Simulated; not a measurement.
# H3O (doublet): correlated methods under varied settings at distance O1–H3 along a hydrogen transfer = 1.095 Å

What do other methods and options give for H3O (doublet) at this geometry, and how long do they take?

The runs use an electronic-structure code, Gaussian basis; the settings change from run to run.

10 further runs of the same task are left out: 2 for a mislabelled method, 4 that didn't finish, 4 set aside as unsound or not needed.

### Step 1. The system

The geometry derives from fragments relaxed apart (PBE0/def2-TZVP) and kept rigid, so it is no stationary point. A hydrogen atom is moved between rigid fragments.

4 atoms, charge 0, spin multiplicity 2.

Atoms are counted from 1 here; the program's logs count them from 0.

Bond lengths: O1–H2 0.960 Å, O1–H3 1.095 Å. Angles: H2–O1–H3 105.1°.

### Step 2. MRCISD+Q(3,7)/6-31G

Input file in.yaml:

```yaml
crystal:
  periodic: [false, false, false]
  atoms:
    - {symbol: O, position_ang: [-0.160156, -0.049094, 0.000000]}
    - {symbol: H, position_ang: [-0.409466, 0.877481, 0.000000]}
    - {symbol: H, position_ang: [0.934844, -0.049094, 0.000000]}
    - {symbol: H, position_ang: [2.016844, -0.049094, 0.000000]}
basis:
  gaussian: {orbitals: 6-31G}
magnetization: {spin_polarized: false, initial_magnetization: 1}
correlation: {method: fic_mrcisd_q, electrons: outside_noble_gas, active_space: {window: {electrons: 3, orbitals: 7}}}
```

Launch:

```console
$ dft run in.yaml --threads 1 --pin off --events-out ev --progress --plain --max-ram 2393MiB
```

Log:

```text
Functional definition: HF
  name "HF"
  cite "Fock, Z. Phys. 61, 126 (1930) doi:10.1007/BF01340294"
  parent pbe
  exchange = exact_x
  correlation = 0
171 factors; integrals over basis functions are off by at most 5.8e-4 eV
mean field evaluation 1: about -2078.1582 eV, gradient 2.8e1 eV
mean field evaluation 2: about -2078.1596 eV, gradient 2.8e1 eV
mean field evaluation 4: about -2080.0745 eV, gradient 2.4e0 eV
mean field evaluation 8: about -2080.1597 eV, gradient 8.3e-2 eV
mean field evaluation 16: about -2078.0573 eV, gradient 3.6e0 eV
mean field evaluation 32: about -2080.1570 eV, gradient 3.6e-1 eV
mean field -2080.15980494 eV, -76.4444628484 hartree, gradient 2.5e-6 eV, S^2 0.750000; 4 other end points of the search recorded, 0 dependent functions left out
reference -2080.15980494 eV, -76.4444628484 hartree; 6, 5 occupied and 9, 10 virtual orbitals, 171 factors
state -2081.16945058 eV, -76.4815666417 hartree
contracted CI cycle   1: correlation 0.00000000 eV, 0.0000000000 hartree, residual 1.67e1 eV
contracted CI cycle   2: correlation -2.78815289 eV, -0.1024627287 hartree, residual 3.24e0 eV
contracted CI cycle   3: correlation -2.93112271 eV, -0.1077167726 hartree, residual 1.02e0 eV
contracted CI cycle   4: correlation -2.94690285 eV, -0.1082966823 hartree, residual 3.45e-1 eV
contracted CI cycle   5: correlation -2.94890483 eV, -0.1083702536 hartree, residual 1.08e-1 eV
contracted CI cycle   6: correlation -2.94909370 eV, -0.1083771945 hartree, residual 3.77e-2 eV
contracted CI cycle   7: correlation -2.94911771 eV, -0.1083780770 hartree, residual 1.40e-2 eV
contracted CI cycle   8: correlation -2.94912108 eV, -0.1083782005 hartree, residual 5.40e-3 eV
contracted CI cycle   9: correlation -2.94912149 eV, -0.1083782159 hartree, residual 1.81e-3 eV
contracted CI cycle  10: correlation -2.94912154 eV, -0.1083782175 hartree, residual 5.71e-4 eV
state -2081.16945058 eV, -76.4815666417 hartree; corrected -2084.22323000 eV, -76.5937909653 hartree
Total energy: -2084.22323000 eV, -76.5937909653 hartree
```

Wall time 1.3 s (1 thread of Arm Neoverse V1, shared host).

From the report: 147 determinants; active occupations 1.96, 1.00, 0.03, 0.00, 0.00, 0.00, 0.00.

### Step 3. CCSD(T) on UHF/def2-TZVP

Input file in.yaml:

```yaml
crystal:
  periodic: [false, false, false]
  atoms:
    - {symbol: O, position_ang: [-0.160156, -0.049094, 0.000000]}
    - {symbol: H, position_ang: [-0.409466, 0.877481, 0.000000]}
    - {symbol: H, position_ang: [0.934844, -0.049094, 0.000000]}
    - {symbol: H, position_ang: [2.016844, -0.049094, 0.000000]}
basis:
  gaussian: {orbitals: def2-TZVP, fitting: {mean_field: def2-universal-jkfit}}
magnetization: {spin_polarized: true, initial_magnetization: 1}
correlation: {method: ccsd_t, electrons: valence}
scf: {omitted_lower_state_checks: [cluster_reference]}
output: {forces: true}
```

Same command.

Log:

```text
Functional definition: HF
  name "HF"
  cite "Fock, Z. Phys. 61, 126 (1930) doi:10.1007/BF01340294"
  parent pbe
  exchange = exact_x
  correlation = 0
these checks for a lower state are left out or cut short: cluster_reference
131 factors; integrals over basis functions are off by at most 8.9e-1 eV
mean field evaluation 1: about -2079.9327 eV, gradient 2.3e1 eV
mean field evaluation 2: about -2081.4141 eV, gradient 1.6e1 eV
mean field evaluation 4: about -2082.3235 eV, gradient 6.9e-1 eV
mean field evaluation 8: about -2076.4477 eV, gradient 2.5e1 eV
mean field evaluation 16: about -2081.6320 eV, gradient 9.6e0 eV
mean field -2082.33107266 eV, -76.5242554654 hartree, gradient 1.3e-6 eV, S^2 0.775362; 4 other end points of the search recorded, 0 dependent functions left out
1 core orbitals not correlated: weight in the atoms' cores, before any rotation towards them, 1.000 or more for the frozen orbitals, at most 0.000 for the correlated occupied ones
reference -2082.33107266 eV, -76.5242554654 hartree; 5, 4 occupied and 43, 44 virtual orbitals, 131 factors
second order -7.13166245 eV of doubles, -0.00000000 eV of singles
cycle   1  -7.17666144 eV  change   -4.5e-2 eV  update   5.3e-2
cycle   2  -7.36475243 eV  change   -1.9e-1 eV  update   1.8e-2
cycle   3  -7.40927621 eV  change   -4.5e-2 eV  update   9.6e-3
cycle   4  -7.40706506 eV  change    2.2e-3 eV  update   2.9e-3
cycle   5  -7.40728634 eV  change   -2.2e-4 eV  update   1.5e-3
cycle   6  -7.40784349 eV  change   -5.6e-4 eV  update   6.6e-4
cycle   7  -7.40799464 eV  change   -1.5e-4 eV  update   3.1e-4
cycle   8  -7.40801877 eV  change   -2.4e-5 eV  update   1.2e-4
cycle   9  -7.40800799 eV  change    1.1e-5 eV  update   3.9e-5
cycle  10  -7.40801375 eV  change   -5.8e-6 eV  update   1.3e-5
cycle  11  -7.40801845 eV  change   -4.7e-6 eV  update   5.0e-6
cycle  12  -7.40801575 eV  change    2.7e-6 eV  update   2.3e-6
cycle  13  -7.40801663 eV  change   -8.8e-7 eV  update   7.6e-7
perturbative correction -0.21867758 eV, -0.0080362527 hartree
the calculation of the forces begins
Total energy: -2089.95776686 eV, -76.8045313079 hartree
Atom 0 at    -0.160156    -0.049094     0.000000 Å, force     2.000386    -0.587761     0.000000 eV/Å
Atom 1 at    -0.409466     0.877481     0.000000 Å, force     0.116119     0.436297    -0.000000 eV/Å
Atom 2 at     0.934844    -0.049094     0.000000 Å, force    -2.825840     0.104779     0.000000 eV/Å
Atom 3 at     2.016844    -0.049094     0.000000 Å, force     0.709336     0.046685    -0.000000 eV/Å
Dipole moment:     0.255517     0.334984    -0.000000 e Å
Checks for a lower state left out: cluster_reference
```

Wall time 2.5 s (1 thread of Arm Neoverse V1, shared host).

From the report: ⟨S²⟩ of the determinant 0.775 (pure doublet: 0.75); correlation -7.6267 eV; T1 0.014; largest double amplitude 0.04.

### Step 4. MRCISD+Q(relaxed)(7,4)/cc-pVDZ

Input file in.yaml:

```yaml
crystal:
  periodic: [false, false, false]
  atoms:
    - {symbol: O, position_ang: [-0.160156, -0.049094, 0.000000]}
    - {symbol: H, position_ang: [-0.409466, 0.877481, 0.000000]}
    - {symbol: H, position_ang: [0.934844, -0.049094, 0.000000]}
    - {symbol: H, position_ang: [2.016844, -0.049094, 0.000000]}
basis:
  gaussian: {orbitals: cc-pVDZ}
magnetization: {spin_polarized: false, initial_magnetization: 1}
correlation: {method: fic_mrcisd_q_relaxed, electrons: all, active_space: {window: {electrons: 7, orbitals: 4}, states: [{multiplicity: 2, weights: [1, 1]}]}}
scf: {lower_state_search: off}
```

Same command.

Log:

```text
Functional definition: HF
  name "HF"
  cite "Fock, Z. Phys. 61, 126 (1930) doi:10.1007/BF01340294"
  parent pbe
  exchange = exact_x
  correlation = 0
these checks for a lower state are left out or cut short: stability, starts, cluster_reference, orbital_swaps, neighbouring_geometries, increment
470 factors; integrals over basis functions are off by at most 2.3e-7 eV
mean field evaluation 1: about -2079.2261 eV, gradient 2.8e1 eV
mean field evaluation 2: about -2079.2265 eV, gradient 2.8e1 eV
mean field evaluation 4: about -2081.1918 eV, gradient 2.6e0 eV
mean field evaluation 8: about -2081.2938 eV, gradient 9.6e-2 eV
mean field -2081.29387818 eV, -76.4861392714 hartree, gradient 1.8e-6 eV, S^2 0.750000; 0 other end points of the search recorded, 0 dependent functions left out
reference -2081.29387818 eV, -76.4861392714 hartree; 6, 5 occupied and 23, 24 virtual orbitals, 470 factors
state -2080.37865570 eV, -76.4525054656 hartree
state -2078.97140277 eV, -76.4007898744 hartree
contracted CI cycle   1: correlation 0.00000000 eV, 0.0000000000 hartree, residual 2.77e1 eV
contracted CI cycle   2: correlation -6.11900409 eV, -0.2248692527 hartree, residual 5.55e0 eV
contracted CI cycle   3: correlation -6.56497687 eV, -0.2412584500 hartree, residual 2.07e0 eV
contracted CI cycle   4: correlation -6.61912030 eV, -0.2432481846 hartree, residual 6.03e-1 eV
contracted CI cycle   5: correlation -6.62435958 eV, -0.2434407245 hartree, residual 1.50e-1 eV
contracted CI cycle   6: correlation -6.62461036 eV, -0.2434499404 hartree, residual 3.68e-2 eV
contracted CI cycle   7: correlation -6.62462515 eV, -0.2434504839 hartree, residual 9.21e-3 eV
contracted CI cycle   8: correlation -6.62462627 eV, -0.2434505249 hartree, residual 3.41e-3 eV
contracted CI cycle   9: correlation -6.62462642 eV, -0.2434505306 hartree, residual 1.09e-3 eV
contracted CI cycle  10: correlation -6.62462643 eV, -0.2434505311 hartree, residual 2.79e-4 eV
state -2080.37865570 eV, -76.4525054656 hartree; corrected -2087.59519620 eV, -76.7177084373 hartree
contracted CI cycle   1: correlation 0.00000000 eV, 0.0000000000 hartree, residual 2.63e1 eV
contracted CI cycle   2: correlation -5.51133541 eV, -0.2025378407 hartree, residual 3.98e0 eV
contracted CI cycle   3: correlation -5.71149404 eV, -0.2098935346 hartree, residual 1.20e0 eV
contracted CI cycle   4: correlation -5.72910092 eV, -0.2105405754 hartree, residual 3.22e-1 eV
contracted CI cycle   5: correlation -5.73034547 eV, -0.2105863117 hartree, residual 8.06e-2 eV
contracted CI cycle   6: correlation -5.73042823 eV, -0.2105893533 hartree, residual 2.32e-2 eV
contracted CI cycle   7: correlation -5.73043467 eV, -0.2105895898 hartree, residual 6.85e-3 eV
contracted CI cycle   8: correlation -5.73043529 eV, -0.2105896129 hartree, residual 2.21e-3 eV
contracted CI cycle   9: correlation -5.73043536 eV, -0.2105896152 hartree, residual 6.83e-4 eV
state -2078.97140277 eV, -76.4007898744 hartree; corrected -2085.06656092 eV, -76.6247828051 hartree
WARN: 2 active orbitals are nearly empty or full. The corrections depend on them more than the energy does, and are more stable in an active space without them
Total energy: -2086.33087856 eV, -76.6712456212 hartree
Checks for a lower state left out: stability, starts, cluster_reference, orbital_swaps, neighbouring_geometries, increment
```

Wall time 0.66 s (1 thread of Arm Neoverse V1, shared host).

From the report: 3 determinants; active occupations (of the averaged states) 2.00, 2.00, 1.50, 1.50. The report marks this result as in doubt.

### Step 5. All runs side by side

Where basis and cores are those of an earlier FCI/6-31G run (-2084.2723 eV), and the state is the same kind, the miss against it is given. † marks a result that the program doubts.

```
                                                    level         correlated  functions  energy (eV)  from FCI (meV)    time
                                      MRCISD+Q(3,7)/6-31G  outside noble gas         15   -2084.2232            49.1   1.3 s
                                 CCSD(T) on UHF/def2-TZVP            valence         49   -2089.9578                   2.5 s
MRCISD+Q(relaxed)(7,4)/cc-pVDZ (mean of several states) †                all         29   -2086.3309                  0.66 s
```

### Step 6. Outcome

```
quantity                                                              value
    runs                                                                  3
quickest  MRCISD+Q(relaxed)(7,4)/cc-pVDZ (mean of several states) †, 0.66 s
 slowest                                    CCSD(T) on UHF/def2-TZVP, 2.5 s
```

In words: Total energies in different bases, with other cores or another treatment of relativity can't be set against each other. CCSD(T) on UHF/def2-TZVP took 4 times as long as MRCISD+Q(relaxed)(7,4)/cc-pVDZ (mean of several states) †; the jobs differ in more than the method.
